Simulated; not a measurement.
# AlNH (doublet): the correlation ladder, 6-31G


Method: 6-31G, core rule «outside noble gas», up to 6 orbitals frozen; program: unnamed code, Gaussian basis.

To be run: UHF; CCSD(T) on ROHF; CCSD(T) on UHF; BCCD(T) on ROHF; CISD; CCSDT(Q) on ROHF; CCSDT(Q) on UHF; CISDTQ; CCSDTQ on ROHF; CCSDTQ on UHF; CASSCF and MRCISD+Q, 9 electrons in 9 orbitals; CASSCF and NEVPT2, 9 electrons in 9 orbitals; Full CI.

18 further runs of the same task are left out: 3 for a known fault of the program, 5 that didn't finish, 10 set aside as unsound or not needed.

## Step 1: The system

The geometry is a PBE0/def2-TZVP stationary point (not a proven minimum) of the parent state, kept for this charge and spin.

3 atoms, charge 0, spin multiplicity 2.

Atoms are counted from 1 here; the program's logs count them from 0.

Bond lengths: Al1–N2 1.919 Å, Al1–H3 1.612 Å. Angles: N2–Al1–H3 112.5°.

As a file:

```xyz
3
AlHN
Al    0.00000   -0.10466    0.61743
N     0.00000    0.10752   -1.28974
H     0.00000    1.30757    1.39491
```

In the tables R marks a restricted open-shell determinant and U an unrestricted one; 'valence' is the active space of 9 electrons in 9 orbitals; energies count from the table's Hartree-Fock row.

## Step 2: UHF

in.yaml

```yaml
crystal:
  periodic: [false, false, false]
  atoms:
    - {symbol: Al, position_ang: [0.000000, -0.104664, 0.617425]}
    - {symbol: N, position_ang: [0.000000, 0.107524, -1.289743]}
    - {symbol: H, position_ang: [0.000000, 1.307572, 1.394905]}
basis:
  gaussian: {orbitals: 6-31G}
magnetization: {spin_polarized: true, initial_magnetization: 1}
hamiltonian: {xc: hf}
output: {orbitals: {seedname: orbitals}}
```

Launch:

```bash
$ dft run in.yaml --threads 1 --pin off --events-out ev --progress --plain --max-ram 2393MiB
```

Log:

```text
Functional definition: HF
  name "HF"
  cite "Fock, Z. Phys. 61, 126 (1930) doi:10.1007/BF01340294"
  parent pbe
  exchange = exact_x
  correlation = 0
302 factors; integrals over basis functions are off by at most 1.5e-4 eV
mean field evaluation 1: about -8069.7011 eV, gradient 2.4e1 eV
mean field evaluation 2: about -8069.7264 eV, gradient 2.4e1 eV
mean field evaluation 4: about -8074.0939 eV, gradient 2.5e0 eV
mean field evaluation 8: about -8074.1625 eV, gradient 8.7e-1 eV
mean field evaluation 16: about -8075.8196 eV, gradient 1.5e-2 eV
mean field evaluation 32: about -8076.4691 eV, gradient 1.2e-3 eV
mean field evaluation 64: about -8076.1503 eV, gradient 1.2e0 eV
mean field evaluation 96: about -8075.0233 eV, gradient 7.3e-1 eV
mean field evaluation 128: about -8071.8242 eV, gradient 1.6e1 eV
mean field evaluation 160: about -8071.1429 eV, gradient 8.7e0 eV
mean field evaluation 192: about -8075.3536 eV, gradient 2.5e-2 eV
mean field evaluation 224: about -8072.7669 eV, gradient 1.4e0 eV
mean field evaluation 256: about -8070.3866 eV, gradient 9.6e0 eV
mean field evaluation 288: about -8069.3193 eV, gradient 1.1e1 eV
mean field evaluation 320: about -8070.7283 eV, gradient 1.7e0 eV
mean field evaluation 352: about -8074.2060 eV, gradient 4.7e-4 eV
mean field -8076.46908347 eV, -296.8047643903 hartree, gradient 2.4e-5 eV, S^2 1.690802; 7 other end points of the search recorded, 0 dependent functions left out
reference -8076.46908347 eV, -296.8047643903 hartree; 11, 10 occupied and 13, 14 virtual orbitals, 302 factors
Total energy: -8076.46908347 eV, -296.8047643903 hartree
```

Wall time 0.42 s (1 thread of Arm Neoverse V2, shared host).

From the report: ⟨S²⟩ of the determinant 1.691 (pure doublet: 0.75). The determinant is far from a pure spin state, so its energy mixes those of several spin states (harmless only where they are near-degenerate, as at dissociation).

## Step 3: CCSD(T) on ROHF

Changes to in.yaml since step 2:

```diff
@@ -8,4 +8,3 @@
   gaussian: {orbitals: 6-31G}
-magnetization: {spin_polarized: true, initial_magnetization: 1}
-hamiltonian: {xc: hf}
-output: {orbitals: {seedname: orbitals}}
+magnetization: {spin_polarized: false, initial_magnetization: 1}
+correlation: {method: ccsd_t, electrons: outside_noble_gas}
```

The command is unchanged.

Log (excerpt; [...] marks lines left out):

```text
Functional definition: HF
  name "HF"
  cite "Fock, Z. Phys. 61, 126 (1930) doi:10.1007/BF01340294"
  parent pbe
[...]
302 factors; integrals over basis functions are off by at most 1.5e-4 eV
[...]
mean field -8074.39122382 eV, -296.7284044566 hartree, gradient 2.4e-6 eV, S^2 0.750000; 14 other end points of the search recorded, 0 dependent functions left out
[...]
determinant -8074.39122382 eV, -296.7284044566 hartree, with singles and doubles -8079.17899996 eV, -296.9043519845 hartree
determinant -8074.19757662 eV, -296.7212880532 hartree, with singles and doubles -8077.96034592 eV, -296.8595672745 hartree
determinant -8074.16064737 eV, -296.7199309282 hartree, with singles and doubles -8079.03806166 eV, -296.8991725972 hartree
determinant -8073.44143911 eV, -296.6935005123 hartree, with singles and doubles -8076.75348196 eV, -296.8152158419 hartree
[...]
determinant -8073.84733653 eV, -296.7084169673 hartree, with singles and doubles -8079.14164699 eV, -296.9029792878 hartree
determinant -8073.84733653 eV, -296.7084169673 hartree, with singles and doubles -8079.20480740 eV, -296.9053003903 hartree
unrestricted determinant -8076.46908347 eV, -296.8047643903 hartree, S^2 1.6908
6 core orbitals not correlated: weight in the atoms' cores, before any rotation towards them, 1.000 or more for the frozen orbitals, at most 0.000 for the correlated occupied ones
reference -8074.39122382 eV, -296.7284044566 hartree; 5, 4 occupied and 13, 14 virtual orbitals, 302 factors
second order -3.80331459 eV of doubles, -0.01780980 eV of singles
cycle   1  -4.02981123 eV  change   -2.7e-1 eV  update   1.3e-1
[...]
cycle  23  -4.83055683 eV  change   -3.7e-6 eV  update   7.8e-6
perturbative correction -0.22422244 eV, -0.0082400226 hartree
WARN: these amplitudes may be one of several solutions (largest doubles amplitude 0.29, level shift 0.32 eV)
Total energy: -8079.44600309 eV, -296.9141641685 hartree
```

Run time: 1.8 s. Hardware: 1 thread of Arm Neoverse V2, shared host.

From the report: correlation -5.0548 eV; T1 0.110; largest double amplitude 0.29. The report flags that the cluster equations may have other roots.

## Step 4: CCSD(T) on UHF

Changes to in.yaml since step 3:

```diff
@@ -8,3 +8,3 @@
   gaussian: {orbitals: 6-31G}
-magnetization: {spin_polarized: false, initial_magnetization: 1}
+magnetization: {spin_polarized: true, initial_magnetization: 1}
 correlation: {method: ccsd_t, electrons: outside_noble_gas}
```

Launched as before.

Log (excerpt; [...] marks lines left out):

```text
Functional definition: HF
  name "HF"
  cite "Fock, Z. Phys. 61, 126 (1930) doi:10.1007/BF01340294"
  parent pbe
[...]
302 factors; integrals over basis functions are off by at most 1.5e-4 eV
[...]
mean field -8076.46908347 eV, -296.8047643903 hartree, gradient 2.1e-6 eV, S^2 1.690802; 26 other end points of the search recorded, 0 dependent functions left out
determinant -8076.46908347 eV, -296.8047643903 hartree, with singles and doubles -8079.26527412 eV, -296.9075225012 hartree
determinant -8075.81968163 eV, -296.7808993128 hartree, with singles and doubles -8079.02403893 eV, -296.8986572714 hartree
determinant -8075.62432587 eV, -296.7737201210 hartree, with singles and doubles -8078.85302335 eV, -296.8923725648 hartree
determinant -8075.35365664 eV, -296.7637732104 hartree, with singles and doubles -8078.33545212 eV, -296.8733521731 hartree
[...]
determinant -8075.07983260 eV, -296.7537103622 hartree, with singles and doubles -8079.01088190 eV, -296.8981737596 hartree
determinant -8074.20595935 eV, -296.7215961126 hartree, with singles and doubles -8079.07672503 eV, -296.9005934501 hartree
determinant -8073.84153334 eV, -296.7082037040 hartree, with singles and doubles -8079.03404879 eV, -296.8990251270 hartree
6 core orbitals not correlated: weight in the atoms' cores, before any rotation towards them, 1.000 or more for the frozen orbitals, at most 0.000 for the correlated occupied ones
reference -8075.62432587 eV, -296.7737201210 hartree; 5, 4 occupied and 13, 14 virtual orbitals, 302 factors
second order -2.30154531 eV of doubles, -0.00000000 eV of singles
cycle   1  -3.47855171 eV  change   -2.9e-7 eV  update   3.8e-6
[...]
cycle   7  -3.47854743 eV  change    1.9e-7 eV  update   1.1e-6
perturbative correction -0.30077468 eV, -0.0110532657 hartree
Total energy: -8079.40364798 eV, -296.9126076467 hartree
```

It took 2.7 s on 1 thread of Arm Neoverse V2, shared host.

From the report: ⟨S²⟩ of the determinant 1.656 (pure doublet: 0.75); correlation -3.7793 eV; T1 0.112; largest double amplitude 0.32. The determinant is far from a pure spin state, so its energy mixes those of several spin states (harmless only where they are near-degenerate, as at dissociation).

## Step 5: BCCD(T) on ROHF

Changes to in.yaml since step 4:

```diff
@@ -8,3 +8,3 @@
   gaussian: {orbitals: 6-31G}
-magnetization: {spin_polarized: true, initial_magnetization: 1}
-correlation: {method: ccsd_t, electrons: outside_noble_gas}
+magnetization: {spin_polarized: false, initial_magnetization: 1}
+correlation: {method: bccd_t, electrons: outside_noble_gas}
```

Launched as before.

Log (excerpt; [...] marks lines left out):

```text
Functional definition: HF
  name "HF"
  cite "Fock, Z. Phys. 61, 126 (1930) doi:10.1007/BF01340294"
  parent pbe
[...]
302 factors; integrals over basis functions are off by at most 1.5e-4 eV
[...]
mean field -8074.39122382 eV, -296.7284044566 hartree, gradient 2.4e-6 eV, S^2 0.750000; 14 other end points of the search recorded, 0 dependent functions left out
[...]
determinant -8074.39122382 eV, -296.7284044566 hartree, with singles and doubles -8079.17899996 eV, -296.9043519845 hartree
determinant -8074.19757662 eV, -296.7212880532 hartree, with singles and doubles -8077.96034592 eV, -296.8595672745 hartree
determinant -8074.16064737 eV, -296.7199309282 hartree, with singles and doubles -8079.03806166 eV, -296.8991725972 hartree
determinant -8073.44143911 eV, -296.6935005123 hartree, with singles and doubles -8076.75348196 eV, -296.8152158419 hartree
[...]
determinant -8073.84733653 eV, -296.7084169673 hartree, with singles and doubles -8079.14164699 eV, -296.9029792878 hartree
determinant -8073.84733653 eV, -296.7084169673 hartree, with singles and doubles -8079.20480740 eV, -296.9053003903 hartree
unrestricted determinant -8076.46908347 eV, -296.8047643903 hartree, S^2 1.6908
6 core orbitals not correlated: weight in the atoms' cores, before any rotation towards them, 1.000 or more for the frozen orbitals, at most 0.000 for the correlated occupied ones
reference -8074.39122382 eV, -296.7284044566 hartree; 5, 4 occupied and 13, 14 virtual orbitals, 302 factors
second order -3.80331459 eV of doubles, -0.01780980 eV of singles
cycle   1  -4.72730181 eV  change    1.0e-1 eV  update   6.8e-2
[...]
cycle  23  -4.88545023 eV  change    4.3e-6 eV  update   4.9e-6
perturbative correction -0.13045724 eV, -0.0047942150 hartree
WARN: these amplitudes may be one of several solutions (largest doubles amplitude 0.14, level shift 0.32 eV)
Total energy: -8079.40713129 eV, -296.9127356559 hartree
```

Run time: 1.9 s. Hardware: 1 thread of Arm Neoverse V2, shared host.

From the report: correlation -5.0159 eV; largest double amplitude 0.14. The report flags that the cluster equations may have other roots.

## Step 6: CISD

Changes to in.yaml since step 5:

```diff
@@ -9,2 +9,2 @@
 magnetization: {spin_polarized: false, initial_magnetization: 1}
-correlation: {method: bccd_t, electrons: outside_noble_gas}
+correlation: {active_space: {ras: {orbitals: [4, 1, 13], electrons: 9, max_holes: 2, max_particles: 2}, fixed_orbitals: true}}
```

The command is unchanged.

Log (excerpt; [...] marks lines left out):

```text
Functional definition: HF
  name "HF"
  cite "Fock, Z. Phys. 61, 126 (1930) doi:10.1007/BF01340294"
  parent pbe
[...]
302 factors; integrals over basis functions are off by at most 1.5e-4 eV
[...]
mean field -8074.39122382 eV, -296.7284044566 hartree, gradient 4.7e-6 eV, S^2 0.750000; 14 other end points of the search recorded, 0 dependent functions left out
reference -8074.39122382 eV, -296.7284044566 hartree; 11, 10 occupied and 13, 14 virtual orbitals, 302 factors
state -8078.72608023 eV, -296.8877074912 hartree
Total energy: -8078.72608023 eV, -296.8877074912 hartree
```

Wall time 0.66 s (1 thread of Arm Neoverse V2, shared host).

From the report: 4,292 determinants.

## Step 7: CCSDT(Q) on ROHF

Changes to in.yaml since step 6:

```diff
@@ -9,2 +9,2 @@
 magnetization: {spin_polarized: false, initial_magnetization: 1}
-correlation: {active_space: {ras: {orbitals: [4, 1, 13], electrons: 9, max_holes: 2, max_particles: 2}, fixed_orbitals: true}}
+correlation: {method: ccsdt_q, electrons: outside_noble_gas}
```

The command is unchanged.

Log (excerpt; [...] marks lines left out):

```text
Functional definition: HF
  name "HF"
  cite "Fock, Z. Phys. 61, 126 (1930) doi:10.1007/BF01340294"
  parent pbe
[...]
515 factors; integrals over basis functions are off by at most 1.0e-7 eV
[...]
mean field -8074.39134060 eV, -296.7284087481 hartree, gradient 2.5e-6 eV, S^2 0.750000; 14 other end points of the search recorded, 0 dependent functions left out
[...]
determinant -8074.39134060 eV, -296.7284087481 hartree, with singles and doubles -8079.17913353 eV, -296.9043568927 hartree
determinant -8074.19770937 eV, -296.7212929315 hartree, with singles and doubles -8077.96051443 eV, -296.8595734669 hartree
determinant -8074.16076314 eV, -296.7199351828 hartree, with singles and doubles -8079.03818807 eV, -296.8991772428 hartree
determinant -8073.44157204 eV, -296.6935053972 hartree, with singles and doubles -8076.75362518 eV, -296.8152211051 hartree
[...]
determinant -8073.84745589 eV, -296.7084213537 hartree, with singles and doubles -8079.14177024 eV, -296.9029838174 hartree
determinant -8073.84745589 eV, -296.7084213537 hartree, with singles and doubles -8079.20493314 eV, -296.9053050110 hartree
unrestricted determinant -8076.46920689 eV, -296.8047689258 hartree, S^2 1.6908
6 core orbitals not correlated: weight in the atoms' cores, before any rotation towards them, 1.000 or more for the frozen orbitals, at most 0.000 for the correlated occupied ones
reference -8074.39134060 eV, -296.7284087481 hartree; 5, 4 occupied and 13, 14 virtual orbitals, 515 factors
second order -3.80334278 eV of doubles, -0.01780953 eV of singles
cycle   1  -4.02982363 eV  change   -2.7e-1 eV  update   1.4e-1
[...]
cycle  44  -5.07387134 eV  change   -2.9e-7 eV  update   4.6e-7
perturbative correction -0.04308759 eV, -0.0015834396 hartree
WARN: these amplitudes may be one of several solutions (largest doubles amplitude 0.37, level shift 0.32 eV)
Total energy: -8079.50829953 eV, -296.9164535202 hartree
```

Run time: 4.6 s. Hardware: 1 thread of Arm Neoverse V2, shared host.

From the report: correlation -5.1170 eV; T1 0.083; largest double amplitude 0.37. The report flags that the cluster equations may have other roots.

## Step 8: CCSDT(Q) on UHF

Changes to in.yaml since step 7:

```diff
@@ -8,3 +8,3 @@
   gaussian: {orbitals: 6-31G}
-magnetization: {spin_polarized: false, initial_magnetization: 1}
+magnetization: {spin_polarized: true, initial_magnetization: 1}
 correlation: {method: ccsdt_q, electrons: outside_noble_gas}
```

Same command.

Log (excerpt; [...] marks lines left out):

```text
Functional definition: HF
  name "HF"
  cite "Fock, Z. Phys. 61, 126 (1930) doi:10.1007/BF01340294"
  parent pbe
[...]
515 factors; integrals over basis functions are off by at most 1.0e-7 eV
[...]
mean field -8076.46920689 eV, -296.8047689258 hartree, gradient 3.1e-6 eV, S^2 1.690802; 26 other end points of the search recorded, 0 dependent functions left out
determinant -8076.46920689 eV, -296.8047689258 hartree, with singles and doubles -8079.26540165 eV, -296.9075271877 hartree
determinant -8075.81981560 eV, -296.7809042361 hartree, with singles and doubles -8079.02416463 eV, -296.8986618908 hartree
determinant -8075.62445734 eV, -296.7737249525 hartree, with singles and doubles -8078.85315512 eV, -296.8923774071 hartree
determinant -8075.35378777 eV, -296.7637780291 hartree, with singles and doubles -8078.33558537 eV, -296.8733570697 hartree
[...]
determinant -8075.07996847 eV, -296.7537153554 hartree, with singles and doubles -8079.01100190 eV, -296.8981781695 hartree
determinant -8074.20607551 eV, -296.7216003816 hartree, with singles and doubles -8079.07685414 eV, -296.9005981945 hartree
determinant -8073.84165670 eV, -296.7082082373 hartree, with singles and doubles -8079.03418093 eV, -296.8990299833 hartree
6 core orbitals not correlated: weight in the atoms' cores, before any rotation towards them, 1.000 or more for the frozen orbitals, at most 0.000 for the correlated occupied ones
reference -8075.62445734 eV, -296.7737249525 hartree; 5, 4 occupied and 13, 14 virtual orbitals, 515 factors
second order -2.30155959 eV of doubles, -0.00000000 eV of singles
cycle   1  -2.65330022 eV  change   -3.5e-1 eV  update   8.5e-2
[...]
cycle  50  -3.85320334 eV  change   -6.9e-7 eV  update   3.9e-7
perturbative correction -0.08624412 eV, -0.0031694130 hartree
WARN: these amplitudes may be one of several solutions (largest doubles amplitude 0.57, level shift 0.00 eV)
Total energy: -8079.56390480 eV, -296.9184969765 hartree
```

Wall time 6 s (1 thread of Arm Neoverse V2, shared host).

From the report: ⟨S²⟩ of the determinant 1.656 (pure doublet: 0.75); correlation -3.9394 eV; T1 0.166; largest double amplitude 0.57. The determinant is far from a pure spin state, so its energy mixes those of several spin states (harmless only where they are near-degenerate, as at dissociation). The report flags that the cluster equations may have other roots.

## Step 9: CISDTQ

Changes to in.yaml since step 8:

```diff
@@ -8,3 +8,3 @@
   gaussian: {orbitals: 6-31G}
-magnetization: {spin_polarized: true, initial_magnetization: 1}
-correlation: {method: ccsdt_q, electrons: outside_noble_gas}
+magnetization: {spin_polarized: false, initial_magnetization: 1}
+correlation: {active_space: {ras: {orbitals: [4, 1, 13], electrons: 9, max_holes: 4, max_particles: 4}, fixed_orbitals: true}}
```

Launched as before.

Log (excerpt; [...] marks lines left out):

```text
Functional definition: HF
  name "HF"
  cite "Fock, Z. Phys. 61, 126 (1930) doi:10.1007/BF01340294"
  parent pbe
[...]
302 factors; integrals over basis functions are off by at most 1.5e-4 eV
[...]
mean field -8074.39122382 eV, -296.7284044566 hartree, gradient 4.7e-6 eV, S^2 0.750000; 14 other end points of the search recorded, 0 dependent functions left out
reference -8074.39122382 eV, -296.7284044566 hartree; 11, 10 occupied and 13, 14 virtual orbitals, 302 factors
state -8079.46396221 eV, -296.9148241538 hartree
Total energy: -8079.46396221 eV, -296.9148241538 hartree
```

It took 10 s on 1 thread of Arm Neoverse V2, shared host.

From the report: 516,426 determinants.

## Step 10: CCSDTQ on ROHF

Changes to in.yaml since step 9:

```diff
@@ -9,2 +9,2 @@
 magnetization: {spin_polarized: false, initial_magnetization: 1}
-correlation: {active_space: {ras: {orbitals: [4, 1, 13], electrons: 9, max_holes: 4, max_particles: 4}, fixed_orbitals: true}}
+correlation: {method: ccsdtq, electrons: outside_noble_gas}
```

Launched as before.

Log (excerpt; [...] marks lines left out):

```text
Functional definition: HF
  name "HF"
  cite "Fock, Z. Phys. 61, 126 (1930) doi:10.1007/BF01340294"
  parent pbe
[...]
515 factors; integrals over basis functions are off by at most 1.0e-7 eV
[...]
mean field -8074.39134060 eV, -296.7284087481 hartree, gradient 2.5e-6 eV, S^2 0.750000; 14 other end points of the search recorded, 0 dependent functions left out
[...]
determinant -8074.39134060 eV, -296.7284087481 hartree, with singles and doubles -8079.17913353 eV, -296.9043568927 hartree
determinant -8074.19770937 eV, -296.7212929315 hartree, with singles and doubles -8077.96051443 eV, -296.8595734669 hartree
determinant -8074.16076314 eV, -296.7199351828 hartree, with singles and doubles -8079.03818807 eV, -296.8991772428 hartree
determinant -8073.44157204 eV, -296.6935053972 hartree, with singles and doubles -8076.75362518 eV, -296.8152211051 hartree
determinant -8074.39134060 eV, -296.7284087481 hartree, with singles and doubles -8079.22190733 eV, -296.9059288012 hartree
determinant -8074.16076314 eV, -296.7199351828 hartree, with singles and doubles -8079.07560805 eV, -296.9005524018 hartree
[...]
determinant -8073.84745589 eV, -296.7084213537 hartree, with singles and doubles -8079.14177024 eV, -296.9029838174 hartree
determinant -8073.84745589 eV, -296.7084213537 hartree, with singles and doubles -8079.20493314 eV, -296.9053050110 hartree
unrestricted determinant -8076.46920689 eV, -296.8047689258 hartree, S^2 1.6908
6 core orbitals not correlated: weight in the atoms' cores, before any rotation towards them, 1.000 or more for the frozen orbitals, at most 0.000 for the correlated occupied ones
reference -8074.39134060 eV, -296.7284087481 hartree; 5, 4 occupied and 13, 14 virtual orbitals, 515 factors
second order -3.80334278 eV of doubles, -0.01780953 eV of singles
cycle   1  -4.02982363 eV  change   -2.7e-1 eV  update   1.4e-1
[...]
cycle  46  -5.10785906 eV  change    1.3e-7 eV  update   6.0e-7
WARN: these amplitudes may be one of several solutions (largest doubles amplitude 0.37, level shift 0.32 eV)
Total energy: -8079.49919966 eV, -296.9161191064 hartree
```

Run time: 50 s. Hardware: 1 thread of Arm Neoverse V2, shared host; peak memory 0.27 GiB.

From the report: correlation -5.1079 eV; T1 0.080; largest double amplitude 0.37. The report flags that the cluster equations may have other roots.

[end of part 1 of 2]
